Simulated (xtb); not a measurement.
xtb input (GFN2-xTB):

```bash
xtb mol.xyz --gfn 2 --sp --chrg 0 --uhf 1
```
mol.xyz:
```
8

C      1.53379673     0.72178748    -0.05598659
C      0.05413916     0.71444552    -0.20590311
S     -0.80245468    -0.74723182     0.15829164
H     -2.04112453    -0.30969112    -0.11921902
H     -0.44898370     1.46562804    -0.79670620
H      1.90387340     1.74551367     0.02581078
H      1.84946314     0.17840682     0.83876032
H      2.04843123     0.25845385    -0.90997389
```

Output:

```
-----------------------------------------------------------
     |                   =====================                   |
     |                           x T B                           |
     |                   =====================                   |
     |                         S. Grimme                         |
     |          Mulliken Center for Theoretical Chemistry        |
     |                    University of Bonn                     |
      -----------------------------------------------------------

   xtb is free software: you can redistribute it and/or modify it under
   the terms of the GNU Lesser General Public License as published by
   the Free Software Foundation, either version 3 of the License, or
   (at your option) any later version.

   xtb is distributed in the hope that it will be useful,
   but WITHOUT ANY WARRANTY; without even the implied warranty of
   MERCHANTABILITY or FITNESS FOR A PARTICULAR PURPOSE.  See the
   GNU Lesser General Public License for more details.

   Cite this work as:
   * C. Bannwarth, E. Caldeweyher, S. Ehlert, A. Hansen, P. Pracht,
     J. Seibert, S. Spicher, S. Grimme, WIREs Comput. Mol. Sci., 2020, 11,
     e01493. DOI: 10.1002/wcms.1493

   for GFN2-xTB:
   * C. Bannwarth, S. Ehlert and S. Grimme., J. Chem. Theory Comput., 2019,
     15, 1652-1671. DOI: 10.1021/acs.jctc.8b01176
   for GFN1-xTB:
   * S. Grimme, C. Bannwarth, P. Shushkov, J. Chem. Theory Comput., 2017,
     13, 1989-2009. DOI: 10.1021/acs.jctc.7b00118
   for GFN0-xTB:
   * P. Pracht, E. Caldeweyher, S. Ehlert, S. Grimme, ChemRxiv, 2019, preprint.
     DOI: 10.26434/chemrxiv.8326202.v1
   for GFN-FF:
   * S. Spicher and S. Grimme, Angew. Chem. Int. Ed., 2020, 59, 15665-15673.
     DOI: 10.1002/anie.202004239

   for ALPB and GBSA implicit solvation:
   * S. Ehlert, M. Stahn, S. Spicher, S. Grimme, J. Chem. Theory Comput.,
     2021, 17, 4250-4261. DOI: 10.1021/acs.jctc.1c00471

   for ddCOSMO and CPCM-X implicit solvation:
   * M. Stahn, S. Ehlert, S. Grimme, J. Phys. Chem. A,
     2023, XX, XXXX-XXXX. DOI: 10.1021/acs.jpca.3c04382

   for DFT-D4:
   * E. Caldeweyher, C. Bannwarth and S. Grimme, J. Chem. Phys., 2017,
     147, 034112. DOI: 10.1063/1.4993215
   * E. Caldeweyher, S. Ehlert, A. Hansen, H. Neugebauer, S. Spicher,
     C. Bannwarth and S. Grimme, J. Chem. Phys., 2019, 150, 154122.
     DOI: 10.1063/1.5090222
   * E. Caldeweyher, J.-M. Mewes, S. Ehlert and S. Grimme, Phys. Chem. Chem. Phys.
     2020, 22, 8499-8512. DOI: 10.1039/D0CP00502A

   for sTDA-xTB:
   * S. Grimme and C. Bannwarth, J. Chem. Phys., 2016, 145, 054103.
     DOI: 10.1063/1.4959605

   in the mass-spec context:
   * V. Asgeirsson, C. Bauer and S. Grimme, Chem. Sci., 2017, 8, 4879.
[...]
 classical contributions        ...        0 min,  0.000 sec (  0.472%)
 integral evaluation            ...        0 min,  0.001 sec ( 14.146%)
 iterations                     ...        0 min,  0.002 sec ( 54.092%)
 molecular gradient             ...        0 min,  0.001 sec ( 25.011%)
 printout                       ...        0 min,  0.000 sec (  3.104%)

         :::::::::::::::::::::::::::::::::::::::::::::::::::::
         ::                     SUMMARY                     ::
         :::::::::::::::::::::::::::::::::::::::::::::::::::::
         :: total energy              -9.997414211171 Eh    ::
         :: gradient norm              0.009492619253 Eh/a0 ::
         :: HOMO-LUMO gap              2.800279856111 eV    ::
         ::.................................................::
         :: SCC energy               -10.104043919615 Eh    ::
         :: -> isotropic ES            0.003816537082 Eh    ::
         :: -> anisotropic ES          0.002207843475 Eh    ::
         :: -> anisotropic XC          0.005420345248 Eh    ::
         :: -> dispersion             -0.003389986328 Eh    ::
         :: repulsion energy           0.106629708445 Eh    ::
         :: add. restraining           0.000000000000 Eh    ::
         :: total charge               0.000000000000 e     ::
         :::::::::::::::::::::::::::::::::::::::::::::::::::::

           -------------------------------------------------
          |                Property Printout                |
           -------------------------------------------------

    * Orbital Energies and Occupations

         #    Occupation            Energy/Eh            Energy/eV
      -------------------------------------------------------------
         1        2.0000           -0.7194222             -19.5765
         2        2.0000           -0.6089362             -16.5700
         3        2.0000           -0.5588845             -15.2080
         4        2.0000           -0.5208986             -14.1744
         5        2.0000           -0.4874852             -13.2651
         6        2.0000           -0.4837278             -13.1629
         7        2.0000           -0.4665112             -12.6944
         8        2.0000           -0.4430343             -12.0556
         9        2.0000           -0.4102754             -11.1642
        10        1.0000           -0.2961267              -8.0580 (HOMO)
        11                         -0.1932183              -5.2577 (LUMO)
        12                         -0.1215532              -3.3076
        13                         -0.0179231              -0.4877
        14                         -0.0138559              -0.3770
Note: The following floating-point exceptions are signalling: IEEE_UNDERFLOW_FLAG IEEE_DENORMAL
normal termination of xtb
        15                          0.0307764               0.8375
        16                          0.1299758               3.5368
        17                          0.1709092               4.6507
        18                          0.2067053               5.6247
        19                          0.2149838               5.8500
        20                          0.2915217               7.9327
        21                          0.3196467               8.6980
        22                          0.5754341              15.6584
      -------------------------------------------------------------
                  HL-Gap            0.1029084 Eh            2.8003 eV
             Fermi-level           -0.2989368 Eh           -8.1345 eV

     #   Z          covCN         q      C6AA      α(0)
     1   6 C        3.782    -0.092    22.280     6.724
     2   6 C        2.877    -0.045    29.112     8.845
     3  16 S        1.929    -0.189   149.090    20.551
     4   1 H        0.922     0.162     1.311     1.791
     5   1 H        0.926     0.027     2.631     2.537
     6   1 H        0.924     0.042     2.424     2.435
     7   1 H        0.924     0.049     2.333     2.388
     8   1 H        0.923     0.046     2.366     2.405

 Mol. C6AA /au·bohr⁶  :        880.101919
 Mol. C8AA /au·bohr⁸  :      27316.623796
 Mol. α(0) /au        :         47.675877

Wiberg/Mayer (AO) data.
largest (>0.10) Wiberg bond orders for each atom

 ---------------------------------------------------------------------------
     #   Z sym  total        # sym  WBO       # sym  WBO       # sym  WBO
 ---------------------------------------------------------------------------
     1   6 C    3.997 --     2 C    1.074     7 H    0.976     6 H    0.975
                             8 H    0.949
     2   6 C    3.444 --     3 S    1.348     1 C    1.074     5 H    0.974
     3  16 S    2.370 --     2 C    1.348     4 H    0.959
     4   1 H    0.974 --     3 S    0.959
     5   1 H    0.999 --     2 C    0.974
     6   1 H    0.998 --     1 C    0.975
     7   1 H    0.998 --     1 C    0.976
     8   1 H    0.996 --     1 C    0.949
 ---------------------------------------------------------------------------

Topologies differ in total number of bonds
Writing topology from bond orders to xtbtopo.mol

molecular dipole:
                 x           y           z       tot (Debye)
 q only:       -0.132       0.238      -0.106
   full:       -0.109       0.466      -0.268       1.393
molecular quadrupole (traceless):
                xx          xy          yy          xz          yz          zz
 q only:        2.857       0.255      -1.579       0.392       0.030      -1.277
  q+dip:        3.512      -0.737      -2.382       0.876      -0.260      -1.130
   full:        3.942      -0.546      -2.431       0.850      -0.247      -1.511

           -------------------------------------------------
          | TOTAL ENERGY               -9.997414211171 Eh   |
          | GRADIENT NORM               0.009492619253 Eh/α |
          | HOMO-LUMO GAP               2.800279856111 eV   |
           -------------------------------------------------

------------------------------------------------------------------------
------------------------------------------------------------------------
 total:
 SCF:
```
